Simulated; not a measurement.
System: chalcopyrite ZnGeP2. Method: BLYP (PAW).

Run with plane-wave cutoff 520 eV, 10×10×10 k mesh, Fermi–Dirac smearing 0.01 eV, scalar-relativistic PAW data made under PBE.

Response to compression and expansion (c/a hardly changes):

Shape and atoms are relaxed at each volume.

```
V (Å³/atom)  P (GPa)  direct gap at Γ (eV)
-----------  -------  --------------------
20.816          2.78                 0.950
21.249          1.31                 0.810
21.683          0.00                 0.675
22.117         -1.17                 0.547
22.550         -2.21                 0.424
```

A straight line through the gaps at Γ against ln V gives a volume deformation potential dE_g(Γ)/d ln V of -6.6 eV: the gap at Γ widens under compression.

Measured, for comparison: band gap 2.05 eV (temperature not stated, no zero-point or thermal correction, pseudodirect, our sources range from 1.80 to 2.20; as tabulated in Rashkeev et al. (1999), arXiv:cond-mat/9809378).

Spin–orbit coupling is not included.

The program is an electronic-structure code.
